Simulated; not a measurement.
# CH3 (doublet): correlated methods under varied settings at distance C1–H3 = 1.080 Å

What do other methods and options give for CH3 (doublet) at this geometry, and how long do they take?

Method: the settings change from run to run; program: unnamed code, Gaussian basis.

14 further runs of the same task are left out: 11 that didn't finish, 3 set aside as unsound or not needed.

### Step 1. The geometry

The geometry derives from a PBE0/def2-TZVP stationary point (not a proven minimum). One bond is set to the value named and the two fragments are kept rigid.

4 atoms, charge 0, spin multiplicity 2.

Atoms are counted from 1 here; the program's logs count them from 0.

Bond lengths: C1–H2 1.080 Å, C1–H3 1.080 Å, C1–H4 1.080 Å. Angles: H2–C1–H3 120.0°, H2–C1–H4 120.0°, H3–C1–H4 120.0°.

### Step 2. MRCISD+Q(5,6)/6-31G

in.yaml reads:

```yaml
crystal:
  periodic: [false, false, false]
  atoms:
    - {symbol: C, position_ang: [0.000000, 0.000000, 0.000000]}
    - {symbol: H, position_ang: [1.079931, 0.014026, -0.000321]}
    - {symbol: H, position_ang: [-0.552113, 0.928231, -0.002734]}
    - {symbol: H, position_ang: [-0.527818, -0.942256, 0.003055]}
basis:
  gaussian: {orbitals: 6-31G}
magnetization: {spin_polarized: false, initial_magnetization: 1}
correlation: {method: fic_mrcisd_q, electrons: outside_noble_gas, active_space: {window: {electrons: 5, orbitals: 6}}}
```

Run with:

```bash
dft run in.yaml --threads 1 --pin off --events-out ev --progress --plain --max-ram 2393MiB
```

Output:

```text
Functional definition: HF
  name "HF"
  cite "Fock, Z. Phys. 61, 126 (1930) doi:10.1007/BF01340294"
  parent pbe
  exchange = exact_x
  correlation = 0
223 factors; integrals over basis functions are off by at most 2.9e-4 eV
mean field evaluation 1: about -1075.6684 eV, gradient 1.1e1 eV
mean field evaluation 2: about -1075.6654 eV, gradient 1.1e1 eV
mean field evaluation 4: about -1076.0265 eV, gradient 8.7e-1 eV
mean field evaluation 8: about -1076.0285 eV, gradient 2.2e-7 eV
mean field -1076.02854157 eV, -39.5433195443 hartree, gradient 1.8e-6 eV, S^2 0.750000; 0 other end points of the search recorded, 0 dependent functions left out
reference -1076.02854157 eV, -39.5433195443 hartree; 5, 4 occupied and 10, 11 virtual orbitals, 223 factors
state -1077.24161901 eV, -39.5878993180 hartree
contracted CI cycle   1: correlation 0.00000000 eV, 0.0000000000 hartree, residual 9.36e0 eV
contracted CI cycle   2: correlation -1.36484192 eV, -0.0501570153 hartree, residual 1.81e0 eV
contracted CI cycle   3: correlation -1.42026676 eV, -0.0521938408 hartree, residual 4.16e-1 eV
contracted CI cycle   4: correlation -1.42345836 eV, -0.0523111300 hartree, residual 1.12e-1 eV
contracted CI cycle   5: correlation -1.42367651 eV, -0.0523191469 hartree, residual 3.51e-2 eV
contracted CI cycle   6: correlation -1.42369796 eV, -0.0523199351 hartree, residual 1.08e-2 eV
contracted CI cycle   7: correlation -1.42369987 eV, -0.0523200051 hartree, residual 2.93e-3 eV
contracted CI cycle   8: correlation -1.42370000 eV, -0.0523200100 hartree, residual 7.95e-4 eV
state -1077.24161901 eV, -39.5878993180 hartree; corrected -1078.70267477 eV, -39.6415921268 hartree
Total energy: -1078.70267477 eV, -39.6415921268 hartree
```

Wall time 1.2 s (1 thread of Arm Neoverse V1, shared host).

From the report: 76 determinants; active occupations 1.98, 1.98, 1.00, 0.02, 0.02, 0.00.

### Step 3. CCSDT(Q) on ROHF/6-31G

in.yaml: that of step 2 with these lines changed.

```diff
@@ -10,2 +10,4 @@
 magnetization: {spin_polarized: false, initial_magnetization: 1}
-correlation: {method: fic_mrcisd_q, electrons: outside_noble_gas, active_space: {window: {electrons: 5, orbitals: 6}}}
+correlation: {method: ccsdt_q, electrons: outside_noble_gas, diis_vectors: 12}
+accuracy: high
+scf: {lower_state_search: off}
```

Launched as before.

Output:

```text
Functional definition: HF
  name "HF"
  cite "Fock, Z. Phys. 61, 126 (1930) doi:10.1007/BF01340294"
  parent pbe
  exchange = exact_x
  correlation = 0
these checks for a lower state are left out or cut short: stability, starts, cluster_reference, orbital_swaps, neighbouring_geometries, increment
348 factors; integrals over basis functions are off by at most 2.7e-9 eV
mean field evaluation 1: about -1075.6684 eV, gradient 1.1e1 eV
mean field evaluation 2: about -1075.6654 eV, gradient 1.1e1 eV
mean field evaluation 4: about -1076.0265 eV, gradient 8.7e-1 eV
mean field evaluation 8: about -1076.0285 eV, gradient 4.5e-8 eV
mean field -1076.02851430 eV, -39.5433185423 hartree, gradient 1.0e-8 eV, S^2 0.750000; 0 other end points of the search recorded, 0 dependent functions left out
1 core orbitals not correlated: weight in the atoms' cores, before any rotation towards them, 1.000 or more for the frozen orbitals, at most 0.000 for the correlated occupied ones
reference -1076.02851430 eV, -39.5433185423 hartree; 4, 3 occupied and 10, 11 virtual orbitals, 348 factors
second order -2.07836576 eV of doubles, -0.04115467 eV of singles
cycle   1  -2.47513218 eV  change   -3.5e-1 eV  update   4.2e-2
cycle   2  -2.65691679 eV  change   -1.8e-1 eV  update   1.8e-2
cycle   3  -2.66645458 eV  change   -9.5e-3 eV  update   5.3e-3
cycle   4  -2.66851581 eV  change   -2.1e-3 eV  update   2.3e-3
cycle   5  -2.66886870 eV  change   -3.5e-4 eV  update   8.1e-4
cycle   6  -2.66920525 eV  change   -3.4e-4 eV  update   2.2e-4
cycle   7  -2.66928353 eV  change   -7.8e-5 eV  update   6.1e-5
cycle   8  -2.66925953 eV  change    2.4e-5 eV  update   1.4e-5
cycle   9  -2.66926131 eV  change   -1.8e-6 eV  update   3.6e-6
cycle  10  -2.66926165 eV  change   -3.4e-7 eV  update   1.2e-6
cycle  11  -2.66926149 eV  change    1.6e-7 eV  update   3.2e-7
cycle  12  -2.66926151 eV  change   -1.9e-8 eV  update   8.4e-8
cycle  13  -2.66926150 eV  change    6.9e-9 eV  update   2.2e-8
cycle  14  -2.66926150 eV  change   6.9e-10 eV  update   1.1e-8
cycle  15  -2.66926139 eV  change    1.1e-7 eV  update   4.1e-8
cycle  16  -2.66926135 eV  change    4.1e-8 eV  update   1.3e-8
cycle  17  -2.66926135 eV  change   4.5e-10 eV  update   3.3e-9
cycle  18  -2.66926135 eV  change   -1.7e-9 eV  update   1.2e-9
cycle  19  -2.66926135 eV  change  -1.9e-10 eV  update  4.9e-10
perturbative correction -0.00222063 eV, -0.0000816066 hartree
Total energy: -1078.69999628 eV, -39.6414936943 hartree
Checks for a lower state left out: stability, starts, cluster_reference, orbital_swaps, neighbouring_geometries, increment
```

Run time: 2.4 s. Hardware: 1 thread of Arm Neoverse V1, shared host.

From the report: correlation -2.6715 eV; T1 0.015; largest double amplitude 0.05.

### Step 4. CASCI(3,6)/6-31G

in.yaml: that of step 3 with these lines changed.

```diff
@@ -10,4 +10,3 @@
 magnetization: {spin_polarized: false, initial_magnetization: 1}
-correlation: {method: ccsdt_q, electrons: outside_noble_gas, diis_vectors: 12}
-accuracy: high
-scf: {lower_state_search: off}
+hamiltonian: {pseudopotentials: {relativity: none}}
+correlation: {active_space: {window: {electrons: 3, orbitals: 6}, fixed_orbitals: true}}
```

The command is unchanged.

Output:

```text
Functional definition: HF
  name "HF"
  cite "Fock, Z. Phys. 61, 126 (1930) doi:10.1007/BF01340294"
  parent pbe
  exchange = exact_x
  correlation = 0
223 factors; integrals over basis functions are off by at most 2.9e-4 eV
mean field evaluation 1: about -1075.6684 eV, gradient 1.1e1 eV
mean field evaluation 2: about -1075.6654 eV, gradient 1.1e1 eV
mean field evaluation 4: about -1076.0265 eV, gradient 8.7e-1 eV
mean field evaluation 8: about -1076.0285 eV, gradient 2.2e-7 eV
mean field -1076.02854157 eV, -39.5433195443 hartree, gradient 1.8e-6 eV, S^2 0.750000; 0 other end points of the search recorded, 0 dependent functions left out
reference -1076.02854157 eV, -39.5433195443 hartree; 5, 4 occupied and 10, 11 virtual orbitals, 223 factors
state -1076.17674404 eV, -39.5487658847 hartree
WARN: the results are in doubt because the space or a class takes a part of the degenerate orbitals at -15.4679 eV
Total energy: -1076.17674404 eV, -39.5487658847 hartree
In doubt: the space or a class takes a part of the degenerate orbitals at -15.4679 eV
```

Run time: 0.06 s. Hardware: 1 thread of Arm Neoverse V1, shared host.

From the report: 23 determinants; active occupations 1.99, 1.00, 0.01, 0.00, 0.00, 0.00. The program marks this result as in doubt; its last lines say why.

### Step 5. BCCD(T) on ROHF/def2-SVPD

in.yaml: that of step 4 with these lines changed.

```diff
@@ -8,5 +8,4 @@
 basis:
-  gaussian: {orbitals: 6-31G}
+  gaussian: {orbitals: def2-SVPD}
 magnetization: {spin_polarized: false, initial_magnetization: 1}
-hamiltonian: {pseudopotentials: {relativity: none}}
-correlation: {active_space: {window: {electrons: 3, orbitals: 6}, fixed_orbitals: true}}
+correlation: {method: bccd_t, electrons: valence}
```

Launched as before.

Output:

```text
Functional definition: HF
  name "HF"
  cite "Fock, Z. Phys. 61, 126 (1930) doi:10.1007/BF01340294"
  parent pbe
  exchange = exact_x
  correlation = 0
439 factors; integrals over basis functions are off by at most 1.2e-3 eV
mean field evaluation 1: about -1075.1839 eV, gradient 1.3e1 eV
mean field evaluation 2: about -1075.1832 eV, gradient 1.3e1 eV
mean field evaluation 4: about -1075.6582 eV, gradient 1.2e0 eV
mean field evaluation 8: about -1075.6626 eV, gradient 7.6e-5 eV
mean field evaluation 16: about -1075.6626 eV, gradient 1.7e-6 eV
mean field -1075.66259839 eV, -39.5298713804 hartree, gradient 1.7e-6 eV, S^2 0.750000; 0 other end points of the search recorded, 0 dependent functions left out
1 core orbitals not correlated: weight in the atoms' cores, before any rotation towards them, 1.000 or more for the frozen orbitals, at most 0.000 for the correlated occupied ones
reference -1075.66259839 eV, -39.5298713804 hartree; 4, 3 occupied and 39, 40 virtual orbitals, 439 factors
second order -3.66627347 eV of doubles, -0.06579963 eV of singles
cycle   1  -4.19886822 eV  change   -4.7e-1 eV  update   4.0e-2
cycle   2  -4.32548803 eV  change   -1.3e-1 eV  update   1.3e-2
cycle   3  -4.33404348 eV  change   -8.6e-3 eV  update   4.1e-3
cycle   4  -4.33437953 eV  change   -3.4e-4 eV  update   1.6e-3
cycle   5  -4.33441768 eV  change   -3.8e-5 eV  update   5.7e-4
cycle   6  -4.33459616 eV  change   -1.8e-4 eV  update   1.5e-4
cycle   7  -4.33465375 eV  change   -5.8e-5 eV  update   4.9e-5
cycle   8  -4.33466409 eV  change   -1.0e-5 eV  update   1.6e-5
cycle   9  -4.33466836 eV  change   -4.3e-6 eV  update   4.4e-6
perturbative correction -0.09234371 eV, -0.0033935688 hartree
Total energy: -1080.08961046 eV, -39.6925610733 hartree
```

Run time: 1.1 s. Hardware: 1 thread of Arm Neoverse V1, shared host.

From the report: correlation -4.4270 eV; largest double amplitude 0.03.

### Step 6. MP2 on UHF/STO-3G

in.yaml: that of step 5 with these lines changed.

```diff
@@ -8,4 +8,4 @@
 basis:
-  gaussian: {orbitals: def2-SVPD}
-magnetization: {spin_polarized: false, initial_magnetization: 1}
-correlation: {method: bccd_t, electrons: valence}
+  gaussian: {orbitals: STO-3G}
+magnetization: {spin_polarized: true, initial_magnetization: 1}
+correlation: {method: mp2, electrons: outside_noble_gas}
```

Same command.

Output:

```text
Functional definition: HF
  name "HF"
  cite "Fock, Z. Phys. 61, 126 (1930) doi:10.1007/BF01340294"
  parent pbe
  exchange = exact_x
  correlation = 0
100 factors; integrals over basis functions are off by at most 6.4e-6 eV
mean field evaluation 1: about -1063.0916 eV, gradient 4.9e0 eV
mean field evaluation 2: about -1063.1044 eV, gradient 4.9e0 eV
mean field evaluation 4: about -1063.3240 eV, gradient 6.4e-1 eV
mean field evaluation 8: about -1063.3312 eV, gradient 1.2e-6 eV
mean field -1063.33121010 eV, -39.0767012194 hartree, gradient 1.1e-6 eV, S^2 0.765296; 0 other end points of the search recorded, 0 dependent functions left out
1 core orbitals not correlated: weight in the atoms' cores, before any rotation towards them, 1.000 or more for the frozen orbitals, at most 0.000 for the correlated occupied ones
reference -1063.33121010 eV, -39.0767012194 hartree; 4, 3 occupied and 3, 4 virtual orbitals, 100 factors
second order -1.03495434 eV of doubles, -0.00000000 eV of singles
Total energy: -1064.36616444 eV, -39.1147350898 hartree
```

It took 0.06 s on 1 thread of Arm Neoverse V1, shared host.

From the report: ⟨S²⟩ of the determinant 0.765 (pure doublet: 0.75).

(Part 1 of 2 ends here.)
